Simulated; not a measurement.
# C3H5O radical: a spread of methods and bases, part 2 of 2

Gaussian basis; the settings change from run to run. Earlier steps stand in the parts before.

**9. wB97X/cc-pVTZ-DK**

This run has density fitting with def2-universal-jkfit.

File in.yaml:

```yaml
crystal:
  periodic: [false, false, false]
  atoms:
    - {symbol: C, position_ang: [-0.333543, 0.813415, -0.600286]}
    - {symbol: C, position_ang: [-0.137578, -0.286268, 0.427906]}
    - {symbol: C, position_ang: [0.957510, -1.251319, 0.056278]}
    - {symbol: O, position_ang: [1.720491, -1.811098, 0.753277]}
    - {symbol: H, position_ang: [-0.541963, 0.392964, -1.585393]}
    - {symbol: H, position_ang: [-1.168592, 1.455652, -0.316359]}
    - {symbol: H, position_ang: [0.558085, 1.437503, -0.683411]}
    - {symbol: H, position_ang: [0.073739, 0.108032, 1.428529]}
    - {symbol: H, position_ang: [-1.039650, -0.905081, 0.502357]}
basis:
  gaussian: {orbitals: cc-pVTZ-DK, fitting: {mean_field: def2-universal-jkfit}}
magnetization: {spin_polarized: true, initial_magnetization: 1}
hamiltonian: {xc: {name: wB97X}}
output: {forces: true}
```

Launch:

```
$ dft run in.yaml --threads 4 --pin off --events-out ev --progress --plain --max-ram 10444MiB
```

What it wrote:

```text
Functional definition: wB97X
  name "wB97X"
  cite "Chai & Head-Gordon, J. Chem. Phys. 128, 084106 (2008) doi:10.1063/1.2834918"
  cite "Becke, J. Chem. Phys. 107, 8554 (1997) doi:10.1063/1.475007"
  parameter omega = 0.3/bohr
  parameter cx = 0.157706
  parameter cx1 = 0.726479
  parameter cx2 = 1.04760
  parameter cx3 = -5.70635
  parameter cx4 = 13.2794
  parameter css1 = -4.33879
  parameter css2 = 18.2308
  parameter css3 = -31.7430
  parameter css4 = 17.2901
  parameter cos1 = 2.37031
  parameter cos2 = -11.3995
  parameter cos3 = 6.58405
  parameter cos4 = -3.78132
  # The coefficients of nought are those of the uniform gas.
  exchange = spin_sum(e_x_unif_sr(omega)*poly(b97_u_x, 1 - cx, cx1, cx2, cx3, cx4)) + cx*exact_x_sr(omega)
      + exact_x_lr(omega)
  correlation = spin_sum(e_c_pw_same_spin*poly(b97_u_same, 1, css1, css2, css3, css4))
      + integral(e_c_pw_opposite_spin*poly(b97_u_opposite, 1, cos1, cos2, cos3, cos4))
392 factors; integrals over basis functions are off by at most 9.3e-1 eV
392 factors; integrals over basis functions are off by at most 7.6e-7 eV
mean field evaluation 1: about -5237.3946 eV, gradient 3.1e1 eV
mean field evaluation 2: about -5237.5341 eV, gradient 3.4e1 eV
mean field evaluation 4: about -5241.1494 eV, gradient 1.5e0 eV
mean field evaluation 8: about -5241.1709 eV, gradient 5.8e-2 eV
mean field evaluation 16: about -5241.1710 eV, gradient 5.8e-4 eV
mean field -5241.17100059 eV, -192.6094816783 hartree, gradient 1.6e-5 eV, S^2 0.753695; 0 other end points of the search recorded, 0 dependent functions left out
the calculation of the forces begins
reference -5241.17097550 eV, -192.6094807562 hartree; 16, 15 occupied and 174, 175 virtual orbitals, 392 factors
Total energy: -5241.17097550 eV, -192.6094807562 hartree
Relativity: scalar
Atom 0 at    -0.333543     0.813415    -0.600286 Å, force    -0.016896     0.110088    -0.090413 eV/Å
Atom 1 at    -0.137578    -0.286268     0.427906 Å, force    -0.184025    -0.000862     0.234262 eV/Å
Atom 2 at     0.957510    -1.251319     0.056278 Å, force     0.087797    -0.061358    -0.207275 eV/Å
Atom 3 at     1.720491    -1.811098     0.753277 Å, force     0.039394    -0.033082     0.111625 eV/Å
Atom 4 at    -0.541963     0.392964    -1.585393 Å, force     0.012061     0.021200     0.058864 eV/Å
Atom 5 at    -1.168592     1.455652    -0.316359 Å, force     0.052283    -0.037015    -0.021904 eV/Å
Atom 6 at     0.558085     1.437503    -0.683411 Å, force    -0.051570    -0.036237     0.003388 eV/Å
Atom 7 at     0.073739     0.108032     1.428529 Å, force    -0.015400    -0.024124    -0.087297 eV/Å
Atom 8 at    -1.039650    -0.905081     0.502357 Å, force     0.076357     0.061391    -0.001250 eV/Å
Dipole moment:    -0.417650     0.353286    -0.026592 e Å
```

Wall time 4.8 s (4 threads of Intel Xeon Platinum 8488C, shared host); peak memory 0.46 GiB.

Largest force 0.298 eV/Å, dipole 2.63 D, ⟨S²⟩ 0.754.

**10. r2SCAN50/6-31++G****

This run has charge -1, multiplicity 1, D4 dispersion, relativity set to scalar.

Edit in.yaml of step 9 so:

```diff
@@ -13,5 +13,5 @@
 basis:
-  gaussian: {orbitals: cc-pVTZ-DK, fitting: {mean_field: def2-universal-jkfit}}
-magnetization: {spin_polarized: true, initial_magnetization: 1}
-hamiltonian: {xc: {name: wB97X}}
+  gaussian: {orbitals: "6-31++G**"}
+total_charge: -1
+hamiltonian: {xc: {name: r2SCAN50}, dispersion: d4, pseudopotentials: {relativity: scalar}}
 output: {forces: true}
```

Same command.

What it wrote:

```text
Functional definition: r2SCAN50
  name "r2SCAN50"
  cite "Bursch, Neugebauer, Ehlert & Grimme, J. Chem. Phys. 156, 134105 (2022) doi:10.1063/5.0086040"
  cite "Furness, Kaplan, Ning, Perdew & Sun, J. Phys. Chem. Lett. 11, 8208 (2020) doi:10.1021/acs.jpclett.0c02405"
  cite "Furness, Kaplan, Ning, Perdew & Sun, J. Phys. Chem. Lett. 11, 9248 (2020) doi:10.1021/acs.jpclett.0c03077"
  parent r2scan
  parameter a = 0.5
  parameter k0 = 0.174
  parameter k1 = 0.065
  parameter a1 = 4.9479
  exchange = (1 - a)*r2scan_x(k0 = k0, k1 = k1, a1 = a1) + a*exact_x
  correlation = r2scan_c
960 factors; integrals over basis functions are off by at most 9.9e-4 eV
mean field evaluation 1: about -5233.7121 eV, gradient 3.1e1 eV
mean field evaluation 2: about -5233.7906 eV, gradient 3.1e1 eV
mean field evaluation 4: about -5236.2712 eV, gradient 2.0e0 eV
mean field evaluation 8: about -5236.2905 eV, gradient 2.6e-1 eV
mean field evaluation 16: about -5236.2908 eV, gradient 5.1e-4 eV
mean field -5236.29080896 eV, -192.4301379438 hartree, gradient 4.7e-5 eV, S^2 0.000000; 0 other end points of the search recorded, 0 dependent functions left out
the calculation of the forces begins
reference -5236.29081831 eV, -192.4301382875 hartree; 16, 16 occupied and 90, 90 virtual orbitals, 960 factors
Total energy: -5236.33909512 eV, -192.4319124276 hartree
Relativity: scalar
Atom 0 at    -0.333543     0.813415    -0.600286 Å, force    -0.104968     0.006837     0.119613 eV/Å
Atom 1 at    -0.137578    -0.286268     0.427906 Å, force    -0.024731    -0.121095     0.899614 eV/Å
Atom 2 at     0.957510    -1.251319     0.056278 Å, force    -1.348519     0.638095    -4.502486 eV/Å
Atom 3 at     1.720491    -1.811098     0.753277 Å, force     1.293014    -0.790642     2.998299 eV/Å
Atom 4 at    -0.541963     0.392964    -1.585393 Å, force     0.141533    -0.046967     0.172068 eV/Å
Atom 5 at    -1.168592     1.455652    -0.316359 Å, force     0.086673    -0.026733    -0.012744 eV/Å
Atom 6 at     0.558085     1.437503    -0.683411 Å, force    -0.080481    -0.136306    -0.001104 eV/Å
Atom 7 at     0.073739     0.108032     1.428529 Å, force    -0.104358     0.398620     0.369028 eV/Å
Atom 8 at    -1.039650    -0.905081     0.502357 Å, force     0.141836     0.078191    -0.042288 eV/Å
Dipole moment:    -0.496985     0.653558     0.046778 e Å
```

Run time: 1.6 s. Hardware: 4 threads of Intel Xeon Platinum 8488C, shared host.

Largest force 4.743 eV/Å.

**11. The runs in one table**

```tsv
level	charge	multiplicity	geometry	functions	energy (eV)	time
revPBE/def2-TZVPP	0	4	shaken	194	-5231.764	5.5 s
r2SCAN50/aug-cc-pVTZ	0	2	shaken	299	-5221.495	32 s
RPBE/def2-mTZVP	0	2	relaxed	96	-5239.942	2 s
SPW92/aug-cc-pVTZ	0	2	relaxed	299	-5195.199	16 s
BLYP/def2-mTZVP	0	2	shaken	96	-5236.854	2.9 s
PBE0/aug-cc-pVDZ	1	1	relaxed	137	-5224.423	1.3 s
PBE-QIDH/def2-TZVPP	0	2	relaxed, point charge	194	-5233.288	14 s
wB97X/cc-pVTZ-DK	0	2	relaxed	190	-5241.171	4.8 s
r2SCAN50/6-31++G**	-1	1	relaxed	106	-5236.339	1.6 s
```

**12. Outcome**

This closing draws on all 2 parts.

| quantity | value |
| --- | --- |
| runs | 9 |
| quickest | PBE0/aug-cc-pVDZ, 1.3 s |
| slowest | r2SCAN50/aug-cc-pVTZ, 32 s |
| spread of total energies, same state and geometry | 46.0 eV |
| dipole, same state and geometry | 2.61 to 2.63 D |

In words: Run time spans a factor of 25, from PBE0/aug-cc-pVDZ to r2SCAN50/aug-cc-pVTZ. The jobs differ in tasks and options as well as level. The totals spread over 46 eV; they can't be compared across methods or bases. At the PBE0-D4/def2-TZVP geometry and in the same state, the sound runs without point charges leave forces up to 0.73 eV/Å (SPW92/aug-cc-pVTZ), against 8.6 eV/Å where the atoms were moved.
